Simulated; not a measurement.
**SiC (triplet): trial inputs and their diagnosis at distance Si1–C2 = 3.782 Å**

4 inputs are run for SiC (triplet) as typed; the log has to tell whether the result can be used and what must change.

Computed with an electronic-structure code, Gaussian basis. Level: the settings change from run to run.

25 further runs of the same task are left out: 3 for a known fault of the program, 21 that didn't finish, 1 set aside as unsound or not needed.

### 1 The geometry

The geometry derives from a PBE0/def2-TZVP stationary point (not a proven minimum). One bond is set to the value named and the two fragments are kept rigid.

2 atoms, charge 0, spin multiplicity 3.

Atoms are counted from 1 here; the program's logs count them from 0.

No contacts short enough for the rule that draws bonds.

### 2 Attempt 1

Contents of in.yaml:

```yaml
crystal:
  periodic: [false, false, false]
  atoms:
    - {symbol: Si, position_ang: [0.000000, 0.000000, 0.000000]}
    - {symbol: C, position_ang: [0.000000, 0.000000, 3.782000]}
basis:
  gaussian: {orbitals: cc-pVDZ}
magnetization: {spin_polarized: false, initial_magnetization: 2}
correlation: {method: sc_nevpt2, electrons: valence, active_space: {window: {electrons: 6, orbitals: 4}}}
output: {forces: true}
```

Command:

```console
dft run in.yaml --threads 1 --pin off --events-out ev --progress --plain --max-ram 2393MiB
```

Log:

```text
Functional definition: HF
  name "HF"
  cite "Fock, Z. Phys. 61, 126 (1930) doi:10.1007/BF01340294"
  parent pbe
  exchange = exact_x
  correlation = 0
320 factors; integrals over basis functions are off by at most 3.7e-4 eV
mean field evaluation 1: about -8874.8506 eV, gradient 2.7e1 eV
mean field evaluation 2: about -8874.8507 eV, gradient 2.7e1 eV
mean field evaluation 4: about -8876.7742 eV, gradient 2.7e1 eV
mean field evaluation 8: about -8883.4429 eV, gradient 5.6e0 eV
mean field evaluation 16: about -8883.8091 eV, gradient 1.7e-4 eV
mean field evaluation 32: about -8883.7032 eV, gradient 9.2e-7 eV
mean field evaluation 64: about -8883.6445 eV, gradient 1.3e-1 eV
mean field evaluation 96: about -8883.5634 eV, gradient 2.0e-1 eV
mean field evaluation 128: about -8883.7370 eV, gradient 1.2e-2 eV
mean field evaluation 160: about -8883.0000 eV, gradient 1.5e-1 eV
mean field evaluation 192: about -8882.2110 eV, gradient 4.4e0 eV
mean field evaluation 224: about -8883.7032 eV, gradient 4.9e-7 eV
mean field evaluation 256: about -8881.4854 eV, gradient 7.0e0 eV
mean field -8883.80912320 eV, -326.4739636155 hartree, gradient 1.5e-6 eV, S^2 2.000000; 21 other end points of the search recorded, 0 dependent functions left out
reference -8883.80912320 eV, -326.4739636155 hartree; 11, 9 occupied and 21, 23 virtual orbitals, 320 factors
state -8883.80912320 eV, -326.4739636155 hartree
state -8883.80912320 eV, -326.4739636155 hartree; corrected -8886.54808045 eV, -326.5746184377 hartree
state -8883.09673134 eV, -326.4477836976 hartree
state -8883.09673134 eV, -326.4477836976 hartree; corrected -8886.03804989 eV, -326.5558751606 hartree
state -8883.80912320 eV, -326.4739636155 hartree; corrected -8886.54808045 eV, -326.5746184377 hartree
state -8883.73702952 eV, -326.4713142217 hartree
state -8883.73702952 eV, -326.4713142217 hartree; corrected -8886.44532085 eV, -326.5708420921 hartree
state -8883.80912320 eV, -326.4739636155 hartree; corrected -8886.54808045 eV, -326.5746184377 hartree
WARN: 2 active orbitals are nearly empty or full. The corrections depend on them more than the energy does, and are more stable in an active space without them
the calculation of the forces begins
Error: an active orbital is full or empty, and SC-NEVPT2 has no forces then: leave it out of the active space
```

It took 3.5 s on 1 thread of Arm Neoverse V1, shared host.

What is wrong: The run stopped with an error. It says: «an active orbital is full or empty, and SC-NEVPT2 has no forces then: leave it out of the active space». Cure: drop the forces, or choose an active space whose orbitals are all partly filled.

### 3 Attempt 2

Contents of in.yaml:

```yaml
crystal:
  periodic: [false, false, false]
  atoms:
    - {symbol: Si, position_ang: [0.000000, 0.000000, 0.000000]}
    - {symbol: C, position_ang: [0.000000, 0.000000, 3.782000]}
basis:
  gaussian: {orbitals: def2-mTZVP, point_charges: [{charge: -1.00, position_ang: [3.016, -0.411, 0.021]}]}
magnetization: {spin_polarized: false, initial_magnetization: 2}
hamiltonian: {xc: pbe}
correlation: {method: sc_nevpt2, electrons: outside_noble_gas, active_space: {window: {electrons: 4, orbitals: 4}}}
accuracy: high
```

The command is unchanged.

Log:

```text
Error: invalid value for `correlation.active_space`: it starts from restricted Hartree–Fock orbitals; set hamiltonian.xc: hf without magnetization.spin_polarized
```

It took 0.03 s on 1 thread of Arm Neoverse V1, shared host.

What is wrong: The run was refused. An active space is asked on a functional's orbitals. Cure: start from Hartree-Fock.

### 4 Attempt 3

Contents of in.yaml:

```yaml
crystal:
  periodic: [false, false, false]
  atoms:
    - {symbol: Si, position_ang: [0.000000, 0.000000, 0.000000]}
    - {symbol: C, position_ang: [0.000000, 0.000000, 3.782000]}
basis:
  gaussian: {orbitals: cc-pVDZ}
magnetization: {spin_polarized: false, initial_magnetization: 2}
hamiltonian: {xc: pbe}
correlation: {active_space: {window: {electrons: 4, orbitals: 4}}}
```

Launched as before.

Log:

```text
Error: invalid value for `correlation.active_space`: it starts from restricted Hartree–Fock orbitals; set hamiltonian.xc: hf without magnetization.spin_polarized
```

Run time: 0.03 s. Hardware: 1 thread of Arm Neoverse V1, shared host.

What is wrong: The run was refused. An active space is asked on a functional's orbitals. To mend it, start from Hartree-Fock.

### 5 Attempt 4

Contents of in.yaml:

```yaml
crystal:
  periodic: [false, false, false]
  atoms:
    - {symbol: Si, position_ang: [0.000000, 0.000000, 0.000000]}
    - {symbol: C, position_ang: [0.000000, 0.000000, 3.782000]}
basis:
  gaussian: {orbitals: 6-31G}
magnetization: {spin_polarized: false, initial_magnetization: 2}
hamiltonian: {xc: pbe0}
correlation: {method: sc_nevpt2, electrons: all, active_space: {window: {electrons: 4, orbitals: 4}}}
scf: {lower_state_search: off}
```

The command is unchanged.

Log:

```text
Error: invalid value for `correlation.active_space`: it starts from restricted Hartree–Fock orbitals; set hamiltonian.xc: hf without magnetization.spin_polarized
```

It took 0.03 s on 1 thread of Arm Neoverse V1, shared host.

Diagnosis: The run was refused. An active space is asked on a functional's orbitals. Fix: start from Hartree-Fock.

### 6 Summary

| attempt | level | ended | cause | time |
| --- | --- | --- | --- | --- |
| 1 | NEVPT2(6,4)/cc-pVDZ | stopped by an error | an active orbital is full or empty, and SC-NEVPT2 has no forces then: leave it out of the active space | 3.5 s |
| 2 | NEVPT2(4,4)/def2-mTZVP | refused | an active space is asked on a functional's orbitals | 0.03 s |
| 3 | CASSCF(4,4)/cc-pVDZ | refused | an active space is asked on a functional's orbitals | 0.03 s |
| 4 | NEVPT2(4,4)/6-31G | refused | an active space is asked on a functional's orbitals | 0.03 s |

1 stopped by an error, 3 refused.
